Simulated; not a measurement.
# FH5NSi+: one structure at several levels

The atoms stand at a structure displaced at random from a GFN2-xTB minimum. How far do the functionals agree with CCSD(T) there?

Program: an electronic-structure code, Gaussian basis. Level of theory: single points in def2-TZVPP. These are calculated values, not measurements.

Cores are frozen in the correlated methods.

### 1 The starting structure

SMILES `[NH3+][SiH2]F`, 8 atoms, charge 1, spin multiplicity 1.

Atoms are counted from 1 here; the program's logs count them from 0.

Bond lengths: N1–Si2 1.907 Å, N1–H4 1.034 Å, N1–H5 0.966 Å, N1–H6 1.037 Å, Si2–F3 1.493 Å, Si2–H7 1.460 Å, Si2–H8 1.552 Å. Angles: Si2–N1–H4 105.7°, Si2–N1–H5 113.6°, Si2–N1–H6 114.9°, H4–N1–H5 100.7°, H4–N1–H6 100.3°, H5–N1–H6 118.5°, N1–Si2–F3 99.9°, N1–Si2–H7 103.7°, N1–Si2–H8 102.2°, F3–Si2–H7 112.5°, F3–Si2–H8 117.3°, H7–Si2–H8 117.8°.

As a file:

```xyz
8
FH5NSi
N    -0.4986    0.6628   -0.4201
Si    0.5411   -0.6005    0.5602
F     1.4269   -1.1054   -0.5310
H    -0.9385    0.1267   -1.1877
H     0.0325    1.2936   -0.9229
H    -1.3430    1.0083    0.0722
H     1.2613    0.2216    1.5278
H    -0.5435   -1.5700    1.1010
```

### 2 CCSD(T)/def2-TZVPP

Contents of run/in.yaml:

```yaml
crystal:
  periodic: [false, false, false]
  atoms:
    - {symbol: N, position_ang: [-0.498600, 0.662800, -0.420100]}
    - {symbol: Si, position_ang: [0.541100, -0.600500, 0.560200]}
    - {symbol: F, position_ang: [1.426900, -1.105400, -0.531000]}
    - {symbol: H, position_ang: [-0.938500, 0.126700, -1.187700]}
    - {symbol: H, position_ang: [0.032500, 1.293600, -0.922900]}
    - {symbol: H, position_ang: [-1.343000, 1.008300, 0.072200]}
    - {symbol: H, position_ang: [1.261300, 0.221600, 1.527800]}
    - {symbol: H, position_ang: [-0.543500, -1.570000, 1.101000]}
basis:
  gaussian: {orbitals: def2-TZVPP}
total_charge: 1
correlation: {method: ccsd_t}
output: {forces: true}
```

The command line of these runs was not kept.

Standard output, cut to the lines that bear on the results:

```text
Functional definition: HF
  name "HF"
  cite "Fock, Z. Phys. 61, 126 (1930) doi:10.1007/BF01340294"
  parent pbe
[...]
1012 factors; integrals over basis functions are off by at most 7.1e-4 eV
[...]
mean field -12126.92871676 eV, -445.6564104132 hartree, gradient 4.4e-6 eV, S^2 0.000000; 0 other end points of the search recorded, 0 dependent functions left out
7 core orbitals not correlated: weight in the atoms' cores, before any rotation towards them, 1.000 or more for the frozen orbitals, at most 0.000 for the correlated occupied ones
reference -12126.92871676 eV, -445.6564104132 hartree; 10, 10 occupied and 157, 157 virtual orbitals, 1012 factors
second order -15.88520497 eV of doubles, -0.00000000 eV of singles
cycle   1  -16.23096875 eV  change   -3.5e-1 eV  update   7.5e-2
[...]
cycle   9  -16.64543750 eV  change    3.5e-7 eV  update   6.6e-6
perturbative correction -0.47515964 eV, -0.0174617948 hartree
[...]
working
Total energy: -12144.04931390 eV, -446.2855807536 hartree
Atom 0 at    -0.498600     0.662800    -0.420100 Å, force    -2.414707    -3.303160     0.656591 eV/Å
Atom 1 at     0.541100    -0.600500     0.560200 Å, force    -3.143370     0.866887     3.281958 eV/Å
Atom 2 at     1.426900    -1.105400    -0.531000 Å, force     2.099252    -1.431626    -2.713470 eV/Å
Atom 3 at    -0.938500     0.126700    -1.187700 Å, force     0.139091    -0.113111     0.216500 eV/Å
Atom 4 at     0.032500     1.293600    -0.922900 Å, force     1.303871     2.566605    -0.750609 eV/Å
Atom 5 at    -1.343000     1.008300     0.072200 Å, force     0.972987     0.593314    -0.154961 eV/Å
Atom 6 at     1.261300     0.221600     1.527800 Å, force    -0.039447    -0.041960     0.068364 eV/Å
Atom 7 at    -0.543500    -1.570000     1.101000 Å, force     1.082323     0.863052    -0.604373 eV/Å
Dipole moment:    -0.793857     0.650542    -0.077207 e Å
```

Run time: 76 s. Hardware: 4 threads, shared host; peak memory 3 GiB.

### 3 PBE0-D4/def2-TZVPP

run/in.yaml, as its differences from that of step 2:

```diff
@@ -14,3 +14,3 @@
 total_charge: 1
-correlation: {method: ccsd_t}
-output: {forces: true}
+hamiltonian: {xc: pbe0, dispersion: d4}
+output: {forces: true, orbitals: {seedname: orbitals}}
```

The log in run was not kept; the run's report gives a total energy of -12155.380202 eV.

It took 1.2 s on 4 threads, shared host; peak memory 0.32 GiB.

### 4 wB97M-V/def2-TZVPP

run/in.yaml, as its differences from that of step 3:

```diff
@@ -14,3 +14,3 @@
 total_charge: 1
-hamiltonian: {xc: pbe0, dispersion: d4}
-output: {forces: true, orbitals: {seedname: orbitals}}
+hamiltonian: {xc: {name: wB97M-V}}
+output: {forces: true}
```

The log in run was not kept; the run's report gives a total energy of -12160.948314 eV.

Run time: 3.4 s. Hardware: 4 threads, shared host; peak memory 0.42 GiB.

### 5 r2SCAN-D4/def2-TZVPP

run/in.yaml, as its differences from that of step 4:

```diff
@@ -14,3 +14,3 @@
 total_charge: 1
-hamiltonian: {xc: {name: wB97M-V}}
+hamiltonian: {xc: r2scan, dispersion: d4}
 output: {forces: true}
```

Standard output, cut to the lines that bear on the results:

```text
Functional definition: r2SCAN
  name "r2SCAN"
  cite "Furness, Kaplan, Ning, Perdew & Sun, J. Phys. Chem. Lett. 11, 8208 (2020) doi:10.1021/acs.jpclett.0c02405"
  cite "Furness, Kaplan, Ning, Perdew & Sun, J. Phys. Chem. Lett. 11, 9248 (2020) doi:10.1021/acs.jpclett.0c03077"
  parent r2scan
[...]
894 factors; their error is unknown
[...]
mean field -12160.33890692 eV, -446.8842122557 hartree, gradient 9.6e-6 eV, S^2 0.000000; 0 other end points of the search recorded, 0 dependent functions left out
[...]
reference -12160.33891705 eV, -446.8842126278 hartree; 17, 17 occupied and 157, 157 virtual orbitals, 894 factors
Total energy: -12160.35956185 eV, -446.8849713103 hartree
Atom 0 at    -0.498600     0.662800    -0.420100 Å, force    -2.413180    -3.264175     0.660263 eV/Å
Atom 1 at     0.541100    -0.600500     0.560200 Å, force    -3.117463     0.877515     3.139592 eV/Å
Atom 2 at     1.426900    -1.105400    -0.531000 Å, force     2.080200    -1.418461    -2.678152 eV/Å
Atom 3 at    -0.938500     0.126700    -1.187700 Å, force     0.142726    -0.119275     0.213443 eV/Å
Atom 4 at     0.032500     1.293600    -0.922900 Å, force     1.319232     2.544474    -0.753339 eV/Å
Atom 5 at    -1.343000     1.008300     0.072200 Å, force     0.958898     0.578857    -0.143783 eV/Å
Atom 6 at     1.261300     0.221600     1.527800 Å, force     0.028066     0.021204     0.130764 eV/Å
Atom 7 at    -0.543500    -1.570000     1.101000 Å, force     1.001521     0.779860    -0.568787 eV/Å
Dipole moment:    -0.795420     0.655970    -0.092680 e Å
```

It took 1.6 s on 4 threads, shared host; peak memory 0.2 GiB.

### 6 PBE-D4/def2-TZVPP

run/in.yaml, as its differences from that of step 5:

```diff
@@ -14,3 +14,3 @@
 total_charge: 1
-hamiltonian: {xc: r2scan, dispersion: d4}
+hamiltonian: {xc: pbe, dispersion: d4}
 output: {forces: true}
```

The log in run was not kept; the run's report gives a total energy of -12154.339774 eV.

It took 0.9 s on 4 threads, shared host; peak memory 0.17 GiB.

### 7 LC-wPBE/def2-TZVPP

run/in.yaml, as its differences from that of step 6:

```diff
@@ -14,3 +14,3 @@
 total_charge: 1
-hamiltonian: {xc: pbe, dispersion: d4}
+hamiltonian: {xc: {name: LC-wPBE}}
 output: {forces: true}
```

The log in run was not kept; the run's report gives a total energy of -12158.313554 eV.

Wall time 1.2 s (4 threads, shared host); peak memory 0.22 GiB.

### 8 wB97X-V/def2-TZVPP

run/in.yaml, as its differences from that of step 7:

```diff
@@ -14,3 +14,3 @@
 total_charge: 1
-hamiltonian: {xc: {name: LC-wPBE}}
+hamiltonian: {xc: {name: wB97X-V}}
 output: {forces: true}
```

The log in run was not kept; the run's report gives a total energy of -12160.392476 eV.

Wall time 3.3 s (4 threads, shared host); peak memory 0.4 GiB.

### 9 Side by side

```csv
method,RMS force component (eV/Å),RMS error against CCSD(T) (eV/Å),angle to CCSD(T) forces (°)
CCSD(T),1.645,reference,reference
PBE0-D4,1.609,0.068,2.0
wB97M-V,1.667,0.047,1.4
r2SCAN-D4,1.618,0.047,1.4
PBE-D4,1.736,0.214,6.6
LC-wPBE,1.662,0.047,1.5
wB97X-V,1.673,0.047,1.3
```

Energy less the free neutral atoms in their ground states at the same level (atoms from separate runs):

Differences are taken before rounding.

```csv
method,rung,energy less atoms (eV),from CCSD(T) (eV)
PBE-D4,GGA,-20.178,-0.644
r2SCAN-D4,meta-GGA,-20.012,-0.479
PBE0-D4,hybrid,-19.792,-0.258
LC-wPBE,range-separated hybrid,-19.809,-0.276
wB97X-V,range-separated hybrid,-20.295,-0.761
wB97M-V,range-separated hybrid,-20.291,-0.758
Hartree-Fock,wavefunction,-13.387,+6.146
MP2,wavefunction,-19.784,-0.251
CCSD,wavefunction,-19.281,+0.252
CCSD(T),wavefunction,-19.533,0
```

What each level took, beside its miss in the forces (shared host):

```csv
method,time,RMS force error (eV/Å)
CCSD(T),76 s,0
PBE0-D4,1.2 s,0.068
wB97M-V,3.4 s,0.047
r2SCAN-D4,1.6 s,0.047
PBE-D4,0.9 s,0.214
LC-wPBE,1.2 s,0.047
wB97X-V,3.3 s,0.047
```

### 10 Summary of results

| quantity | value |
| --- | --- |
| energy less free atoms, CCSD(T)/def2-TZVPP | -19.533 eV |
| RMS force component | 1.609 to 1.736 eV/Å over the methods |
| RMS force error | PBE0-D4 0.068, wB97M-V 0.047, r2SCAN-D4 0.047, PBE-D4 0.214, LC-wPBE 0.047, wB97X-V 0.047 eV/Å |
| HOMO and LUMO, PBE0-D4 | -15.28 and -5.49 eV |
| T1 diagnostic | 0.009 |

In words: Against CCSD(T) the functionals' energies less atoms differ by -0.761 to -0.258 eV, PBE-D4 by -0.644 eV. The reference is not at the basis limit: in triple zeta CCSD(T) underbinds, which counts against methods that bind more; the gaps are no ranking. Frozen-core CCSD(T) forces in triple zeta carry basis errors of their own, and this is one geometry, so small gaps rank nothing.
